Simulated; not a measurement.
## Rock-salt SrS: how far can PBE be trusted?

Programs: an electronic-structure code.

For which of these properties of rock-salt SrS does PBE miss the measurement, in which direction and by how much: lattice constant a, cohesive energy?

PBE makes the lattice constant a slightly too large (+0.55 %) and is well off the measurement for the cohesive energy, which it puts too low (-0.25 eV/atom).

| property | PBE | LDA | HSE06 | PBE0 | reference | PBE less reference |
|---|---|---|---|---|---|---|
| equilibrium lattice constant a (Å) | 6.057 | 5.904 | 6.035 | 6.033 | 6.024* | +0.55 % |
| bulk modulus (GPa) | 48.6 | 58.4 | 51.5 | 51.8 | – | – |
| cohesive energy (eV/atom) | 4.50 | 5.14 | 4.54 | 4.55 | 4.75 ± 0.03 | -0.25 eV/atom |

Where no measured value is used, PBE differs from HSE06 by -5.6 % in the bulk modulus.

A star marks values at room or unstated temperature without corrections; heat and zero-point motion as a rule enlarge cells and lower moduli and gaps.

Called well off clearly beyond 0.20 eV/atom for the cohesive energy (bounds picked here from the quality of each reference); the lattice constant a is compared with an uncorrected reference, since a correction would as a rule widen the miss or is far smaller.

The references are measured values: lattice constant a unstated, cohesive energy derived from tabulated measurements.

Unless a row names a cell, each level is at its own relaxed cell.

The program's density-functional and Hartree–Fock values are scalar-relativistic unless marked +SOC, with PAW data made under PBE.

References as tabulated in Roshan et al. (2021), arXiv:2110.13857; the CRC Handbook.
